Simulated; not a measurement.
# AlCl (triplet): correlated methods under varied settings

What do other methods and options give for AlCl (triplet) at this geometry, and how long do they take?

Method: the settings change from run to run; program: unnamed code, Gaussian basis.

24 further runs of the same task are left out: 11 for a known fault of the program, 6 that didn't finish, 7 set aside as unsound or not needed.

### 1 The geometry

The geometry is a PBE0/def2-TZVPD stationary point (not a proven minimum) of the parent state, kept for this charge and spin.

2 atoms, charge 0, spin multiplicity 3.

Atoms are counted from 1 here; the program's logs count them from 0.

Bond lengths: Al1–Cl2 2.304 Å.

### 2 MP2 on UHF/aug-cc-pVDZ

Contents of in.yaml:

```yaml
crystal:
  periodic: [false, false, false]
  atoms:
    - {symbol: Al, position_ang: [0.000000, 0.000000, 0.000000]}
    - {symbol: Cl, position_ang: [0.000000, 0.000000, 2.303900]}
basis:
  gaussian: {orbitals: aug-cc-pVDZ}
magnetization: {spin_polarized: true, initial_magnetization: 2}
correlation: {method: mp2, electrons: outside_noble_gas}
```

On the command line:

```sh
$ dft run in.yaml --threads 1 --pin off --events-out ev --progress --plain --max-ram 2393MiB
```

Standard output:

```text
Functional definition: HF
  name "HF"
  cite "Fock, Z. Phys. 61, 126 (1930) doi:10.1007/BF01340294"
  parent pbe
  exchange = exact_x
  correlation = 0
539 factors; integrals over basis functions are off by at most 8.9e-4 eV
mean field evaluation 1: about -19084.7219 eV, gradient 8.1e0 eV
mean field evaluation 2: about -19084.7229 eV, gradient 8.1e0 eV
mean field evaluation 4: about -19086.0313 eV, gradient 2.2e0 eV
mean field evaluation 8: about -19086.2104 eV, gradient 2.0e-1 eV
mean field evaluation 16: about -19086.2119 eV, gradient 4.1e-2 eV
mean field -19086.21191935 eV, -701.4053509369 hartree, gradient 4.3e-6 eV, S^2 2.004008; 2 other end points of the search recorded, 0 dependent functions left out
10 core orbitals not correlated: weight in the atoms' cores, before any rotation towards them, 1.000 or more for the frozen orbitals, at most 0.000 for the correlated occupied ones
reference -19086.21191935 eV, -701.4053509369 hartree; 6, 4 occupied and 38, 40 virtual orbitals, 539 factors
second order -4.63812870 eV of doubles, -0.00000000 eV of singles
Total energy: -19090.85004804 eV, -701.5757990226 hartree
```

Wall time 0.72 s (1 thread of Arm Neoverse V1, shared host).

From the report: ⟨S²⟩ of the determinant 2.004 (pure triplet: 2.00).

### 3 CCSD(T) on UHF/aug-cc-pVDZ

Changes to in.yaml since step 2:

```diff
@@ -8,2 +8,3 @@
 magnetization: {spin_polarized: true, initial_magnetization: 2}
-correlation: {method: mp2, electrons: outside_noble_gas}
+correlation: {method: ccsd_t, electrons: outside_noble_gas}
+scf: {lower_state_search: off}
```

Same command.

Standard output, cut to the lines that bear on the results:

```text
Functional definition: HF
  name "HF"
  cite "Fock, Z. Phys. 61, 126 (1930) doi:10.1007/BF01340294"
  parent pbe
[...]
539 factors; integrals over basis functions are off by at most 8.9e-4 eV
[...]
mean field -19086.21191935 eV, -701.4053509369 hartree, gradient 4.3e-6 eV, S^2 2.004008; 0 other end points of the search recorded, 0 dependent functions left out
10 core orbitals not correlated: weight in the atoms' cores, before any rotation towards them, 1.000 or more for the frozen orbitals, at most 0.000 for the correlated occupied ones
reference -19086.21191935 eV, -701.4053509369 hartree; 6, 4 occupied and 38, 40 virtual orbitals, 539 factors
second order -4.63812870 eV of doubles, -0.00000000 eV of singles
cycle   1  -4.94305022 eV  change   -3.0e-1 eV  update   5.7e-2
[...]
cycle  11  -5.09558167 eV  change   -1.3e-6 eV  update   6.7e-6
perturbative correction -0.15876084 eV, -0.0058343532 hartree
Total energy: -19091.46626185 eV, -701.5984444625 hartree
Checks for a lower state left out: stability, starts, cluster_reference, orbital_swaps, neighbouring_geometries, increment
```

Wall time 1.7 s (1 thread of Arm Neoverse V1, shared host).

From the report: ⟨S²⟩ of the determinant 2.004 (pure triplet: 2.00); correlation -5.2543 eV; T1 0.019; largest double amplitude 0.03.

### 4 HF/aug-cc-pVDZ

Changes to in.yaml since step 3:

```diff
@@ -8,3 +8,4 @@
 magnetization: {spin_polarized: true, initial_magnetization: 2}
-correlation: {method: ccsd_t, electrons: outside_noble_gas}
-scf: {lower_state_search: off}
+hamiltonian: {xc: hf}
+scf: {lower_state_search: full}
+output: {forces: true, orbitals: {seedname: orbitals}}
```

Same command.

Standard output, cut to the lines that bear on the results:

```text
Functional definition: HF
  name "HF"
  cite "Fock, Z. Phys. 61, 126 (1930) doi:10.1007/BF01340294"
  parent pbe
[...]
539 factors; integrals over basis functions are off by at most 8.9e-4 eV
[...]
mean field -19086.21191935 eV, -701.4053509369 hartree, gradient 1.1e-5 eV, S^2 2.004008; 3 other end points of the search recorded, 0 dependent functions left out
[...]
reference -19086.21191935 eV, -701.4053509369 hartree; 16, 14 occupied and 38, 40 virtual orbitals, 539 factors
Total energy: -19086.21191935 eV, -701.4053509369 hartree
Atom 0 at     0.000000     0.000000     0.000000 Å, force     0.000000    -0.000000     1.602283 eV/Å
Atom 1 at     0.000000     0.000000     2.303900 Å, force     0.000000    -0.000000    -1.602283 eV/Å
Dipole moment:    -0.000000    -0.000000    -0.630848 e Å
```

It took 1.1 s on 1 thread of Arm Neoverse V1, shared host.

From the report: ⟨S²⟩ of the determinant 2.004 (pure triplet: 2.00).

### 5 BCCD(T)/aug-cc-pVDZ

Contents of in.yaml:

```yaml
crystal:
  periodic: [false, false, false]
  atoms:
    - {symbol: Al, position_ang: [0.000000, 0.000000, 0.000000]}
    - {symbol: Cl, position_ang: [0.000000, 0.000000, 2.303900]}
basis:
  gaussian: {orbitals: aug-cc-pVDZ}
magnetization: {spin_polarized: false, initial_magnetization: 2}
hamiltonian: {xc: {name: PBE0}}
correlation: {method: bccd_t, electrons: outside_noble_gas}
scf: {omitted_lower_state_checks: [cluster_reference]}
output: {forces: true}
```

Launched as before.

Standard output, cut to the lines that bear on the results:

```text
Functional definition: PBE0
  name "PBE0"
  cite "Adamo & Barone, J. Chem. Phys. 110, 6158 (1999) doi:10.1063/1.478522"
  cite "Perdew, Burke & Ernzerhof, Phys. Rev. Lett. 77, 3865 (1996) doi:10.1103/PhysRevLett.77.3865"
  parent pbe
[...]
539 factors; integrals over basis functions are off by at most 8.9e-4 eV
[...]
mean field -19110.95950948 eV, -702.3148080998 hartree, gradient 5.3e-6 eV, S^2 2.000000; 1 other end points of the search recorded, 0 dependent functions left out
10 core orbitals not correlated: weight in the atoms' cores, before any rotation towards them, 1.000 or more for the frozen orbitals, at most 0.000 for the correlated occupied ones
reference -19085.90081200 eV, -701.3939179528 hartree; 6, 4 occupied and 38, 40 virtual orbitals, 539 factors
second order -4.83323181 eV of doubles, -0.15994309 eV of singles
cycle   1  -5.20101923 eV  change   -2.1e-1 eV  update   6.0e-2
[...]
cycle  13  -5.32743334 eV  change   -1.3e-6 eV  update   1.1e-6
perturbative correction -0.16632583 eV, -0.0061123614 hartree
[...]
Total energy: -19091.39457117 eV, -701.5958098784 hartree
Atom 0 at     0.000000     0.000000     0.000000 Å, force     0.000000    -0.000000     1.288241 eV/Å
Atom 1 at     0.000000     0.000000     2.303900 Å, force    -0.000000     0.000000    -1.288241 eV/Å
Dipole moment:    -0.000000     0.000000    -0.518159 e Å
Checks for a lower state left out: cluster_reference
```

Run time: 9 s. Hardware: 1 thread of Arm Neoverse V1, shared host.

From the report: correlation -5.4938 eV; largest double amplitude 0.03.

### 6 CCSD(T) on ROHF/6-31G

Contents of in.yaml:

```yaml
crystal:
  periodic: [false, false, false]
  atoms:
    - {symbol: Al, position_ang: [0.000000, 0.000000, 0.000000]}
    - {symbol: Cl, position_ang: [0.000000, 0.000000, 2.303900]}
basis:
  gaussian: {orbitals: 6-31G}
magnetization: {spin_polarized: false, initial_magnetization: 2}
correlation: {method: ccsd_t, electrons: all}
accuracy: high
scf: {lower_state_search: full}
```

The command is unchanged.

Standard output, cut to the lines that bear on the results:

```text
Functional definition: HF
  name "HF"
  cite "Fock, Z. Phys. 61, 126 (1930) doi:10.1007/BF01340294"
  parent pbe
[...]
513 factors; integrals over basis functions are off by at most 3.2e-9 eV
[...]
mean field -19084.33212932 eV, -701.3362699275 hartree, gradient 2.3e-8 eV, S^2 2.000000; 12 other end points of the search recorded, 0 dependent functions left out
[...]
determinant -19084.33212932 eV, -701.3362699275 hartree, with singles and doubles -19086.20491217 eV, -701.4050934278 hartree
determinant -19081.69199778 eV, -701.2392468830 hartree, with singles and doubles -19083.54003047 eV, -701.3071608317 hartree
determinant -19081.57457457 eV, -701.2349316597 hartree, with singles and doubles -19083.67905505 eV, -701.3122698907 hartree
determinant -19081.56069990 eV, -701.2344217750 hartree, with singles and doubles -19083.41313414 eV, -701.3024974777 hartree
reference -19084.33212932 eV, -701.3362699275 hartree; 16, 14 occupied and 10, 12 virtual orbitals, 513 factors
second order -1.60109175 eV of doubles, -0.01050917 eV of singles
cycle   1  -1.87301292 eV  change   -2.3e-4 eV  update   7.3e-4
[...]
cycle  17  -1.87331651 eV  change   7.2e-10 eV  update   3.4e-9
perturbative correction -0.04738287 eV, -0.0017412884 hartree
Total energy: -19086.25282870 eV, -701.4068543279 hartree
```

Run time: 2.9 s. Hardware: 1 thread of Arm Neoverse V1, shared host.

From the report: correlation -1.9207 eV; T1 0.014; largest double amplitude 0.04.

### 7 CCSDT(Q)/B on ROHF/STO-3G

Contents of in.yaml:

```yaml
crystal:
  periodic: [false, false, false]
  atoms:
    - {symbol: Al, position_ang: [0.000000, 0.000000, 0.000000]}
    - {symbol: Cl, position_ang: [0.000000, 0.000000, 2.303900]}
basis:
  gaussian: {orbitals: STO-3G}
magnetization: {spin_polarized: false, initial_magnetization: 2}
correlation: {method: ccsdt_q_b, electrons: all}
scf: {omitted_lower_state_checks: [cluster_reference]}
```

The command is unchanged.

Standard output, cut to the lines that bear on the results:

```text
Functional definition: HF
  name "HF"
  cite "Fock, Z. Phys. 61, 126 (1930) doi:10.1007/BF01340294"
  parent pbe
[...]
285 factors; integrals over basis functions are off by at most 3.0e-8 eV
[...]
mean field -18871.20372551 eV, -693.5039455511 hartree, gradient 1.4e-6 eV, S^2 2.000000; 2 other end points of the search recorded, 0 dependent functions left out
reference -18871.20372551 eV, -693.5039455511 hartree; 16, 14 occupied and 2, 4 virtual orbitals, 285 factors
second order -0.39262603 eV of doubles, -0.00426025 eV of singles
cycle   1  -0.44911790 eV  change   -5.2e-2 eV  update   3.9e-2
[...]
cycle  13  -0.53761970 eV  change    7.3e-7 eV  update   2.1e-6
perturbative correction -0.00034615 eV, -0.0000127208 hartree
Total energy: -18871.74169136 eV, -693.5237154315 hartree
Checks for a lower state left out: cluster_reference
```

Wall time 11 s (1 thread of Arm Neoverse V1, shared host); peak memory 0.49 GiB.

From the report: correlation -0.5380 eV; T1 0.010; largest double amplitude 0.07.

### 8 BCCD on ROHF/STO-3G

Changes to in.yaml since step 7:

```diff
@@ -8,3 +8,3 @@
 magnetization: {spin_polarized: false, initial_magnetization: 2}
-correlation: {method: ccsdt_q_b, electrons: all}
-scf: {omitted_lower_state_checks: [cluster_reference]}
+correlation: {method: bccd, electrons: outside_noble_gas, diis_vectors: 4}
+output: {forces: true}
```

The command is unchanged.

Standard output, cut to the lines that bear on the results:

```text
Functional definition: HF
  name "HF"
  cite "Fock, Z. Phys. 61, 126 (1930) doi:10.1007/BF01340294"
  parent pbe
[...]
186 factors; integrals over basis functions are off by at most 8.6e-6 eV
[...]
mean field -18871.20369664 eV, -693.5039444903 hartree, gradient 6.8e-6 eV, S^2 2.000000; 2 other end points of the search recorded, 0 dependent functions left out
[...]
10 core orbitals not correlated: weight in the atoms' cores, before any rotation towards them, 1.000 or more for the frozen orbitals, at most 0.000 for the correlated occupied ones
reference -18871.20369664 eV, -693.5039444903 hartree; 6, 4 occupied and 2, 4 virtual orbitals, 186 factors
second order -0.23916173 eV of doubles, -0.00319640 eV of singles
cycle   1  -0.30159574 eV  change   -5.9e-2 eV  update   3.7e-2
[...]
cycle  12  -0.35960459 eV  change   -2.2e-7 eV  update   9.9e-7
[...]
Total energy: -18871.56330123 eV, -693.5171597153 hartree
Atom 0 at     0.000000     0.000000     0.000000 Å, force    -0.000000     0.000000     2.363683 eV/Å
Atom 1 at     0.000000     0.000000     2.303900 Å, force    -0.000000     0.000000    -2.363683 eV/Å
Dipole moment:    -0.000000    -0.000000    -1.089889 e Å
```

Run time: 0.33 s. Hardware: 1 thread of Arm Neoverse V1, shared host.

From the report: correlation -0.3596 eV; largest double amplitude 0.07.

### 9 HF/STO-3G

Changes to in.yaml since step 8:

```diff
@@ -8,3 +8,3 @@
 magnetization: {spin_polarized: false, initial_magnetization: 2}
-correlation: {method: bccd, electrons: outside_noble_gas, diis_vectors: 4}
-output: {forces: true}
+hamiltonian: {xc: hf}
+output: {forces: true, orbitals: {seedname: orbitals}}
```

The command is unchanged.

Standard output:

```text
Functional definition: HF
  name "HF"
  cite "Fock, Z. Phys. 61, 126 (1930) doi:10.1007/BF01340294"
  parent pbe
  exchange = exact_x
  correlation = 0
186 factors; integrals over basis functions are off by at most 8.6e-6 eV
mean field evaluation 1: about -18870.5125 eV, gradient 7.5e0 eV
mean field evaluation 2: about -18870.5245 eV, gradient 7.5e0 eV
mean field evaluation 4: about -18871.1929 eV, gradient 8.2e-1 eV
mean field evaluation 8: about -18871.2037 eV, gradient 1.2e-5 eV
mean field -18871.20369664 eV, -693.5039444903 hartree, gradient 1.4e-5 eV, S^2 2.000000; 0 other end points of the search recorded, 0 dependent functions left out
the calculation of the forces begins
reference -18871.20369664 eV, -693.5039444903 hartree; 16, 14 occupied and 2, 4 virtual orbitals, 186 factors
Total energy: -18871.20369664 eV, -693.5039444903 hartree
Atom 0 at     0.000000     0.000000     0.000000 Å, force     0.000000     0.000000     2.564291 eV/Å
Atom 1 at     0.000000     0.000000     2.303900 Å, force    -0.000000    -0.000000    -2.564291 eV/Å
Dipole moment:     0.000000     0.000000    -1.235484 e Å
```

Run time: 0.12 s. Hardware: 1 thread of Arm Neoverse V1, shared host.

### 10 MRCISD+Q(relaxed)(2,4)/6-31G

Contents of in.yaml:

```yaml
crystal:
  periodic: [false, false, false]
  atoms:
    - {symbol: Al, position_ang: [0.000000, 0.000000, 0.000000]}
    - {symbol: Cl, position_ang: [0.000000, 0.000000, 2.303900]}
basis:
  gaussian: {orbitals: 6-31G}
magnetization: {spin_polarized: false, initial_magnetization: 2}
correlation: {method: fic_mrcisd_q_relaxed, electrons: outside_noble_gas, active_space: {window: {electrons: 2, orbitals: 4}}}
```

The command is unchanged.

Standard output, cut to the lines that bear on the results:

```text
Functional definition: HF
  name "HF"
  cite "Fock, Z. Phys. 61, 126 (1930) doi:10.1007/BF01340294"
  parent pbe
[...]
278 factors; integrals over basis functions are off by at most 1.1e-4 eV
[...]
mean field -19084.33199018 eV, -701.3362648143 hartree, gradient 1.8e-6 eV, S^2 2.000000; 5 other end points of the search recorded, 0 dependent functions left out
reference -19084.33199018 eV, -701.3362648143 hartree; 16, 14 occupied and 10, 12 virtual orbitals, 278 factors
state -19084.34926250 eV, -701.3368995604 hartree
contracted CI cycle   1: correlation 0.00000000 eV, 0.0000000000 hartree, residual 9.05e0 eV
contracted CI cycle   2: correlation -1.56255056 eV, -0.0574226738 hartree, residual 1.43e0 eV
contracted CI cycle   3: correlation -1.64136994 eV, -0.0603192327 hartree, residual 6.12e-1 eV
contracted CI cycle   4: correlation -1.65434925 eV, -0.0607962135 hartree, residual 1.92e-1 eV
contracted CI cycle   5: correlation -1.65585216 eV, -0.0608514445 hartree, residual 7.29e-2 eV
contracted CI cycle   6: correlation -1.65605092 eV, -0.0608587489 hartree, residual 2.45e-2 eV
contracted CI cycle   7: correlation -1.65607350 eV, -0.0608595788 hartree, residual 8.70e-3 eV
contracted CI cycle   8: correlation -1.65607615 eV, -0.0608596760 hartree, residual 2.79e-3 eV
contracted CI cycle   9: correlation -1.65607647 eV, -0.0608596877 hartree, residual 9.83e-4 eV
state -19084.34926250 eV, -701.3368995604 hartree; corrected -19086.08877074 eV, -701.4008253090 hartree
Total energy: -19086.08877074 eV, -701.4008253090 hartree
```

It took 1.6 s on 1 thread of Arm Neoverse V1, shared host.

From the report: 8 determinants; active occupations 1.00, 1.00, 0.00, 0.00.

### 11 The runs in one table

Where basis and cores are those of an earlier UCCSDT(Q)/aug-cc-pVDZ run (-19091.4998 eV), and the state is the same kind, the miss against it is given.

| level | correlated | functions | energy (eV) | from UCCSDT(Q) (meV) | time |
| --- | --- | --- | --- | --- | --- |
| MP2 on UHF/aug-cc-pVDZ | outside noble gas | 54 | -19090.8500 | 649.7 | 0.72 s |
| CCSD(T) on UHF/aug-cc-pVDZ | outside noble gas | 54 | -19091.4663 | 33.5 | 1.7 s |
| HF/aug-cc-pVDZ |  | 54 | -19086.2119 | 5287.9 | 1.1 s |
| BCCD(T)/aug-cc-pVDZ (on PBE0 orbitals) | outside noble gas | 54 | -19091.3946 | 105.2 | 9 s |
| CCSD(T) on ROHF/6-31G | all | 26 | -19086.2528 |  | 2.9 s |
| CCSDT(Q)/B on ROHF/STO-3G | all | 18 | -18871.7417 |  | 11 s |
| BCCD on ROHF/STO-3G | outside noble gas | 18 | -18871.5633 |  | 0.33 s |
| HF/STO-3G |  | 18 | -18871.2037 |  | 0.12 s |
| MRCISD+Q(relaxed)(2,4)/6-31G | outside noble gas | 26 | -19086.0888 |  | 1.6 s |

### 12 Outcome

```
quantity                            value
    runs                                9
quickest                HF/STO-3G, 0.12 s
 slowest  CCSDT(Q)/B on ROHF/STO-3G, 11 s
```

What this shows: Total energies in different bases, with other cores or another treatment of relativity can't be set against each other. CCSDT(Q)/B on ROHF/STO-3G took 88 times as long as HF/STO-3G; the jobs differ in more than the method. Among the correlated runs with a miss given, it spans +34 to +650 meV. Hartree-Fock, CASSCF and CASCI lack dynamic correlation by design. Cores frozen from Kohn-Sham orbitals shift the total energy.
